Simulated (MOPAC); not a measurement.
Input file for MOPAC: PM6 on CH3 (SMILES [CH3]), 2S+1 = 2, a point of a bond scan (R = 1.187 Å).

```
PM6 1SCF PRECISE CHARGE=0 UHF MS=0.5 THREADS=1
CH3

C     -0.00000000 1    -0.00000000 1    -0.00000000 1
H      1.17605601 1    -0.16014624 1    -0.00255017 1
H     -0.66064567 1    -0.85310733 1     0.00453146 1
H     -0.40849616 1     0.99869481 1    -0.00221313 1
```

Output:

```
*******************************************************************************
 **                                                                           **
 **                              MOPAC v23.2.5                                **
 **                                                                           **
 *******************************************************************************
 ** MOPAC's Digital Object Identifier: https://doi.org/10.5281/zenodo.6511958 **
 **                                                                           **
 ** Please cite the open-source release paper for use of this MOPAC version:  **
 ** J. E. Moussa and J. J. P. Stewart (2026)                                  **
 ** MOPAC: An open-source semiempirical molecular orbital program             **
 ** J. Open Source Softw., 11(119), 8025, https://doi.org/10.21105/joss.08025 **
 *******************************************************************************

                              PM6 CALCULATION RESULTS

 *******************************************************************************
 *  PM6        - The PM6 Hamiltonian to be used
 *  UHF        - UNRESTRICTED HARTREE-FOCK CALCULATION
 *
 *
 *
 *                 CHARGE ON SYSTEM = 0
 *
 *
 *
 *  MS=        - IN MECI, MAGNETIC COMPONENT OF SPIN =  0.5
 *  PRECISE    - TIGHTER CRITERIA TO BE USED
 *  1SCF       - DO 1 SCF AND THEN STOP
 *  THREADS=1  - MULTI-THREADING NOT USED
 *  T=         - A TIME OF 172800.0 SECONDS REQUESTED
 *  DUMP=N     - RESTART FILE WRITTEN EVERY 7200.0 SECONDS REQUESTED
 *******************************************************************************
PM6 1SCF PRECISE CHARGE=0 UHF MS=0.5 THREADS=1
 CH3

   ATOM   CHEMICAL          X               Y               Z
  NUMBER   SYMBOL      (ANGSTROMS)     (ANGSTROMS)     (ANGSTROMS)

     1       C         -0.00000000  *  -0.00000000  *  -0.00000000  *
     2       H          1.17605601  *  -0.16014624  *  -0.00255017  *
     3       H         -0.66064567  *  -0.85310733  *   0.00453146  *
     4       H         -0.40849616  *   0.99869481  *  -0.00221313  *



          CARTESIAN COORDINATES

    NO.       ATOM           X           Y           Z

     1         C         -0.0000     -0.0000     -0.0000
     2         H          1.1761     -0.1601     -0.0026
     3         H         -0.6606     -0.8531      0.0045
     4         H         -0.4085      0.9987     -0.0022

 General Reference for PM6:
 "Optimization of Parameters for Semiempirical Methods V: Modification of NDDO Approximations
 and Application to 70 Elements", J. J. P. Stewart, J. Mol. Mod., 13, 1173-1213 (2007)
 URL: https://link.springer.com/article/10.1007/s00894-007-0233-4

           Empirical Formula: C H3  =     4 atoms



      MOLECULAR POINT GROUP   :   C2v


          UHF CALCULATION, NO. OF ALPHA ELECTRONS =    4
                           NO. OF BETA  ELECTRONS =    3

 -------------------------------------------------------------------------------
 PM6 1SCF PRECISE CHARGE=0 UHF MS=0.5 THREADS=1
 CH3



     1SCF WAS SPECIFIED, SO BFGS WAS NOT USED
     SCF FIELD WAS ACHIEVED


                              PM6 CALCULATION
                                                       MOPAC v23.2.5 Linux




          FINAL HEAT OF FORMATION =         32.98527 KCAL/MOL =     138.01039 KJ/MOL


          COSMO AREA              =         53.95 SQUARE ANGSTROMS
          COSMO VOLUME            =         36.42 CUBIC ANGSTROMS

          IONIZATION POTENTIAL    =          9.965472 EV
          ALPHA SOMO LUMO (EV)    =         -9.965  5.356
          BETA  SOMO LUMO (EV)    =        -13.556  0.890
          NO. OF ALPHA ELECTRONS  =          4
          NO. OF BETA  ELECTRONS  =          3
          MOLECULAR WEIGHT        =         15.0347         POINT GROUP:  C2v

          MOLECULAR DIMENSIONS (Angstroms)

            Atom       Atom       Distance
            H     3    H     2     1.96309
            H     4    H     2     1.64359
            C     1    H     4     0.00000


          SCF CALCULATIONS        =          1





   ATOM   CHEMICAL          X               Y               Z
  NUMBER   SYMBOL      (ANGSTROMS)     (ANGSTROMS)     (ANGSTROMS)

     1       C         -0.00000000  *  -0.00000000  *  -0.00000000  *
     2       H          1.17605601  *  -0.16014624  *  -0.00255017  *
     3       H         -0.66064567  *  -0.85310733  *   0.00453146  *
     4       H         -0.40849616  *   0.99869481  *  -0.00221313  *

                             CARTESIAN COORDINATES

   1    C       -0.000000000    -0.000000000    -0.000000000
   2    H        1.176056010    -0.160146240    -0.002550170
   3    H       -0.660645670    -0.853107330     0.004531460
   4    H       -0.408496160     0.998694810    -0.002213130


           Empirical Formula: C H3  =     4 atoms



      MOLECULAR POINT GROUP   :   C2v


          ALPHA EIGENVALUES
 -22.89093 -14.26747 -13.89262  -9.96547   5.35579   6.16978   6.28041


           BETA EIGENVALUES
 -22.46469 -13.92149 -13.55566   0.88966   5.57394   6.40931   6.52946


              NET ATOMIC CHARGES AND DIPOLE CONTRIBUTIONS

  ATOM NO.   TYPE          CHARGE      No. of ELECS.   s-Pop       p-Pop
    1          C          -0.453157        4.4532     1.18823     3.26493
    2          H           0.159339        0.8407     0.84066
    3          H           0.146909        0.8531     0.85309
    4          H           0.146909        0.8531     0.85309
 DIPOLE           X         Y         Z       TOTAL
 POINT-CHG.     0.146    -0.020    -0.000     0.147
 HYBRID        -0.043     0.006     0.000     0.044
 SUM            0.102    -0.014    -0.000     0.103


          ATOMIC ORBITAL ELECTRON POPULATIONS

     Atom    s        px        py        pz
    1  C   1.18823   1.13116   1.13376   1.00000
    2  H   0.84066
    3  H   0.85309
    4  H   0.85309


                    (SZ)    =    0.500000
                    (S**2)  =    0.754777


          ATOMIC ORBITAL SPIN POPULATIONS

    Atom   Total    s     px     py     pz
         Atomic
    1  C  1.1158  0.028  0.046  0.041  1.000
    2  H -0.0439 -0.044
    3  H -0.0359 -0.036
    4  H -0.0359 -0.036

 **********************
 *                    *
 * JOB ENDED NORMALLY *
 *                    *
 **********************




 == MOPAC DONE ==
```

The run finished.

Cost: about 0.020 core-seconds (a rough figure).
